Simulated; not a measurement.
**SiH (doublet): correlated methods under varied settings at distance Si1–H2 = 1.860 Å**

Aim: run SiH (doublet) at one geometry under a spread of methods and options, and see what each costs and gives.

Program: an electronic-structure code, Gaussian basis. Level of theory: the settings change from run to run. These are calculated values, not measurements.

22 further runs of the same task are left out: 1 for a known fault of the program, 19 that didn't finish, 2 set aside as unsound or not needed.

## (1) What is computed

The geometry derives from a PBE0/def2-TZVP stationary point (not a proven minimum). One bond is set to the value named and the two fragments are kept rigid.

2 atoms, charge 0, spin multiplicity 2.

Atoms are counted from 1 here; the program's logs count them from 0.

No contacts short enough for the rule that draws bonds.

Geometry (Å):

```xyz
2
HSi
Si    0.0000    0.0000    0.0000
H     0.0000    0.0000    1.8600
```

## (2) BCCD on UHF/pcseg-2

in.yaml

```yaml
crystal:
  periodic: [false, false, false]
  atoms:
    - {symbol: Si, position_ang: [0.000000, 0.000000, 0.000000]}
    - {symbol: H, position_ang: [0.000000, 0.000000, 1.860000]}
basis:
  gaussian: {orbitals: pcseg-2}
magnetization: {spin_polarized: true, initial_magnetization: 1}
correlation: {method: bccd, electrons: outside_noble_gas}
scf: {omitted_lower_state_checks: [cluster_reference]}
```

On the command line:

```console
> dft run in.yaml --threads 1 --pin off --events-out ev --progress --plain --max-ram 2393MiB
```

Standard output:

```text
Functional definition: HF
  name "HF"
  cite "Fock, Z. Phys. 61, 126 (1930) doi:10.1007/BF01340294"
  parent pbe
  exchange = exact_x
  correlation = 0
these checks for a lower state are left out or cut short: cluster_reference
290 factors; integrals over basis functions are off by at most 9.0e-4 eV
mean field evaluation 1: about -7874.7377 eV, gradient 5.5e0 eV
mean field evaluation 2: about -7874.7382 eV, gradient 5.5e0 eV
mean field evaluation 4: about -7875.1867 eV, gradient 7.1e-1 eV
mean field evaluation 8: about -7875.1961 eV, gradient 2.3e-3 eV
mean field evaluation 16: about -7875.1961 eV, gradient 2.6e-6 eV
mean field evaluation 32: about -7875.1963 eV, gradient 3.4e-1 eV
mean field -7875.19609924 eV, -289.4081186475 hartree, gradient 9.2e-6 eV, S^2 0.763544; 4 other end points of the search recorded, 0 dependent functions left out
5 core orbitals not correlated: weight in the atoms' cores, before any rotation towards them, 1.000 or more for the frozen orbitals, at most 0.000 for the correlated occupied ones
reference -7875.19609924 eV, -289.4081186475 hartree; 3, 2 occupied and 40, 41 virtual orbitals, 290 factors
second order -2.06719777 eV of doubles, -0.00000000 eV of singles
cycle   1  -2.48413235 eV  change   -4.2e-1 eV  update   6.3e-2
cycle   2  -2.69478630 eV  change   -2.1e-1 eV  update   2.8e-2
cycle   3  -2.70666220 eV  change   -1.2e-2 eV  update   7.7e-3
cycle   4  -2.70780885 eV  change   -1.1e-3 eV  update   2.2e-3
cycle   5  -2.70736768 eV  change    4.4e-4 eV  update   8.6e-4
cycle   6  -2.70710235 eV  change    2.7e-4 eV  update   3.7e-4
cycle   7  -2.70726240 eV  change   -1.6e-4 eV  update   1.6e-4
cycle   8  -2.70729233 eV  change   -3.0e-5 eV  update   5.2e-5
cycle   9  -2.70726657 eV  change    2.6e-5 eV  update   1.6e-5
cycle  10  -2.70727352 eV  change   -6.9e-6 eV  update   5.7e-6
cycle  11  -2.70727428 eV  change   -7.6e-7 eV  update   2.7e-6
Total energy: -7877.90337352 eV, -289.5076091421 hartree
Checks for a lower state left out: cluster_reference
```

Run time: 0.63 s. Hardware: 1 thread of Arm Neoverse V2, shared host.

From the report: ⟨S²⟩ of the determinant 0.764 (pure doublet: 0.75); correlation -2.7073 eV; largest double amplitude 0.08.

## (3) CISDT/def2-SVP

in.yaml

```yaml
crystal:
  periodic: [false, false, false]
  atoms:
    - {symbol: Si, position_ang: [0.000000, 0.000000, 0.000000]}
    - {symbol: H, position_ang: [0.000000, 0.000000, 1.860000]}
basis:
  gaussian: {orbitals: def2-SVP}
magnetization: {spin_polarized: false, initial_magnetization: 1}
correlation: {active_space: {ras: {orbitals: [2, 1, 15], electrons: 5, max_holes: 3, max_particles: 3}, fixed_orbitals: true}}
output: {forces: true}
```

The command is unchanged.

Standard output:

```text
Functional definition: HF
  name "HF"
  cite "Fock, Z. Phys. 61, 126 (1930) doi:10.1007/BF01340294"
  parent pbe
  exchange = exact_x
  correlation = 0
219 factors; integrals over basis functions are off by at most 2.0e-3 eV
mean field evaluation 1: about -7872.1796 eV, gradient 6.0e0 eV
mean field evaluation 2: about -7872.1797 eV, gradient 6.0e0 eV
mean field evaluation 4: about -7872.4703 eV, gradient 4.4e-1 eV
mean field evaluation 8: about -7872.4719 eV, gradient 4.8e-7 eV
mean field evaluation 16: about -7872.4718 eV, gradient 8.5e-2 eV
mean field -7872.47191461 eV, -289.3080067086 hartree, gradient 6.8e-7 eV, S^2 0.750000; 2 other end points of the search recorded, 0 dependent functions left out
reference -7872.47191461 eV, -289.3080067086 hartree; 8, 7 occupied and 15, 16 virtual orbitals, 219 factors
state -7875.02542987 eV, -289.4018466638 hartree
the calculation of the forces begins
Total energy: -7875.02542987 eV, -289.4018466638 hartree
Atom 0 at     0.000000     0.000000     0.000000 Å, force    -0.000000     0.000000     2.460823 eV/Å
Atom 1 at     0.000000     0.000000     1.860000 Å, force    -0.000000    -0.000000    -2.460823 eV/Å
Dipole moment:    -0.000000     0.000000    -0.142287 e Å
```

Run time: 0.48 s. Hardware: 1 thread of Arm Neoverse V2, shared host.

From the report: 5,674 determinants.

## (4) MP2 on UHF/def2-SVPD

in.yaml

```yaml
crystal:
  periodic: [false, false, false]
  atoms:
    - {symbol: Si, position_ang: [0.000000, 0.000000, 0.000000]}
    - {symbol: H, position_ang: [0.000000, 0.000000, 1.860000]}
basis:
  gaussian: {orbitals: def2-SVPD}
magnetization: {spin_polarized: true, initial_magnetization: 1}
correlation: {method: mp2, electrons: outside_noble_gas}
```

Launched as before.

Standard output:

```text
Functional definition: HF
  name "HF"
  cite "Fock, Z. Phys. 61, 126 (1930) doi:10.1007/BF01340294"
  parent pbe
  exchange = exact_x
  correlation = 0
309 factors; integrals over basis functions are off by at most 1.5e-3 eV
mean field evaluation 1: about -7872.1893 eV, gradient 5.4e0 eV
mean field evaluation 2: about -7872.1892 eV, gradient 5.3e0 eV
mean field evaluation 4: about -7872.6194 eV, gradient 6.3e-1 eV
mean field evaluation 8: about -7872.6277 eV, gradient 1.2e-3 eV
mean field evaluation 16: about -7872.6277 eV, gradient 1.1e-6 eV
mean field evaluation 32: about -7872.6253 eV, gradient 3.4e-1 eV
mean field -7872.62766377 eV, -289.3137303849 hartree, gradient 1.7e-6 eV, S^2 0.769584; 4 other end points of the search recorded, 0 dependent functions left out
5 core orbitals not correlated: weight in the atoms' cores, before any rotation towards them, 1.000 or more for the frozen orbitals, at most 0.000 for the correlated occupied ones
reference -7872.62766377 eV, -289.3137303849 hartree; 3, 2 occupied and 24, 25 virtual orbitals, 309 factors
second order -1.87388762 eV of doubles, -0.00000000 eV of singles
Total energy: -7874.50155139 eV, -289.3825944847 hartree
```

Run time: 0.15 s. Hardware: 1 thread of Arm Neoverse V2, shared host.

From the report: ⟨S²⟩ of the determinant 0.770 (pure doublet: 0.75).

## (5) MP2 on UHF/cc-pVTZ

in.yaml, as its differences from that of step 4:

```diff
@@ -6,4 +6,4 @@
 basis:
-  gaussian: {orbitals: def2-SVPD}
+  gaussian: {orbitals: cc-pVTZ}
 magnetization: {spin_polarized: true, initial_magnetization: 1}
-correlation: {method: mp2, electrons: outside_noble_gas}
+correlation: {method: mp2, electrons: valence}
```

The command is unchanged.

Standard output:

```text
Functional definition: HF
  name "HF"
  cite "Fock, Z. Phys. 61, 126 (1930) doi:10.1007/BF01340294"
  parent pbe
  exchange = exact_x
  correlation = 0
280 factors; integrals over basis functions are off by at most 1.4e-3 eV
mean field evaluation 1: about -7874.9610 eV, gradient 5.5e0 eV
mean field evaluation 2: about -7874.9617 eV, gradient 5.5e0 eV
mean field evaluation 4: about -7875.4284 eV, gradient 7.6e-1 eV
mean field evaluation 8: about -7875.4389 eV, gradient 2.3e-3 eV
mean field evaluation 16: about -7875.4388 eV, gradient 4.6e-2 eV
mean field evaluation 32: about -7875.4305 eV, gradient 1.8e-1 eV
mean field -7875.43885839 eV, -289.4170398818 hartree, gradient 8.9e-7 eV, S^2 0.770890; 4 other end points of the search recorded, 0 dependent functions left out
5 core orbitals not correlated: weight in the atoms' cores, before any rotation towards them, 1.000 or more for the frozen orbitals, at most 0.000 for the correlated occupied ones
reference -7875.43885839 eV, -289.4170398818 hartree; 3, 2 occupied and 40, 41 virtual orbitals, 280 factors
second order -2.21656573 eV of doubles, -0.00000000 eV of singles
Total energy: -7877.65542413 eV, -289.4984971700 hartree
```

Wall time 0.21 s (1 thread of Arm Neoverse V2, shared host).

From the report: ⟨S²⟩ of the determinant 0.771 (pure doublet: 0.75).

## (6) CCSDT(Q)/B on ROHF/def2-SVP

in.yaml

```yaml
crystal:
  periodic: [false, false, false]
  atoms:
    - {symbol: Si, position_ang: [0.000000, 0.000000, 0.000000]}
    - {symbol: H, position_ang: [0.000000, 0.000000, 1.860000]}
basis:
  gaussian: {orbitals: def2-SVP}
magnetization: {spin_polarized: false, initial_magnetization: 1}
correlation: {method: ccsdt_q_b, electrons: valence}
accuracy: high
output: {forces: true}
```

Launched as before.

Standard output:

```text
Functional definition: HF
  name "HF"
  cite "Fock, Z. Phys. 61, 126 (1930) doi:10.1007/BF01340294"
  parent pbe
  exchange = exact_x
  correlation = 0
333 factors; integrals over basis functions are off by at most 3.6e-9 eV
mean field evaluation 1: about -7872.1788 eV, gradient 6.0e0 eV
mean field evaluation 2: about -7872.1796 eV, gradient 6.0e0 eV
mean field evaluation 4: about -7872.4704 eV, gradient 4.4e-1 eV
mean field evaluation 8: about -7872.4719 eV, gradient 8.3e-5 eV
mean field evaluation 16: about -7872.4711 eV, gradient 6.1e-2 eV
mean field evaluation 32: about -7872.4722 eV, gradient 3.9e-2 eV
mean field evaluation 64: about -7872.4719 eV, gradient 1.3e-3 eV
mean field -7872.47192357 eV, -289.3080070381 hartree, gradient 8.7e-9 eV, S^2 0.750000; 4 other end points of the search recorded, 0 dependent functions left out
mean field evaluation 96: about -7872.5353 eV, gradient 1.7e0 eV
determinant -7872.47192357 eV, -289.3080070381 hartree, with singles and doubles -7875.01600486 eV, -289.4015003010 hartree
determinant -7869.14170253 eV, -289.1856236721 hartree, with singles and doubles -7871.70228888 eV, -289.2797234849 hartree
5 core orbitals not correlated: weight in the atoms' cores, before any rotation towards them, 1.000 or more for the frozen orbitals, at most 0.000 for the correlated occupied ones
reference -7872.47192357 eV, -289.3080070381 hartree; 3, 2 occupied and 15, 16 virtual orbitals, 333 factors
second order -1.79867339 eV of doubles, -0.06035961 eV of singles
cycle   1  -2.30517347 eV  change   -4.4e-1 eV  update   6.8e-2
cycle   2  -2.59284244 eV  change   -2.9e-1 eV  update   3.2e-2
cycle   3  -2.61401677 eV  change   -2.1e-2 eV  update   9.1e-3
cycle   4  -2.62065292 eV  change   -6.6e-3 eV  update   3.8e-3
cycle   5  -2.61925265 eV  change    1.4e-3 eV  update   1.7e-3
cycle   6  -2.61948129 eV  change   -2.3e-4 eV  update   9.0e-4
cycle   7  -2.62025921 eV  change   -7.8e-4 eV  update   4.1e-4
cycle   8  -2.62020772 eV  change    5.1e-5 eV  update   1.7e-4
cycle   9  -2.62007338 eV  change    1.3e-4 eV  update   7.6e-5
cycle  10  -2.62015012 eV  change   -7.7e-5 eV  update   2.9e-5
cycle  11  -2.62015501 eV  change   -4.9e-6 eV  update   1.0e-5
cycle  12  -2.62015202 eV  change    3.0e-6 eV  update   4.3e-6
cycle  13  -2.62014694 eV  change    5.1e-6 eV  update   1.4e-6
cycle  14  -2.62014755 eV  change   -6.1e-7 eV  update   4.6e-7
cycle  15  -2.62014778 eV  change   -2.4e-7 eV  update   1.6e-7
cycle  16  -2.62014783 eV  change   -4.9e-8 eV  update   7.5e-8
cycle  17  -2.62014784 eV  change   -1.4e-8 eV  update   3.4e-8
cycle  18  -2.62014780 eV  change    4.0e-8 eV  update   2.0e-8
cycle  19  -2.62014780 eV  change    6.5e-9 eV  update   1.7e-8
cycle  20  -2.62014779 eV  change    8.0e-9 eV  update   7.4e-9
cycle  21  -2.62014778 eV  change    4.7e-9 eV  update   3.5e-9
cycle  22  -2.62014778 eV  change   4.5e-10 eV  update   1.9e-9
cycle  23  -2.62014779 eV  change   -1.2e-9 eV  update  8.6e-10
cycle  24  -2.62014779 eV  change  -4.5e-10 eV  update  4.1e-10
perturbative correction -0.00115150 eV, -0.0000423170 hartree
the calculation of the forces begins
Total energy: -7875.09322286 eV, -289.4043380102 hartree
Atom 0 at     0.000000     0.000000     0.000000 Å, force     0.000000     0.000000     2.418899 eV/Å
Atom 1 at     0.000000     0.000000     1.860000 Å, force    -0.000000    -0.000000    -2.418899 eV/Å
Dipole moment:    -0.000000     0.000000    -0.139496 e Å
```

Wall time 4.7 s (1 thread of Arm Neoverse V2, shared host).

From the report: correlation -2.6213 eV; T1 0.024; largest double amplitude 0.13.

(Continued in part 2 of 2.)
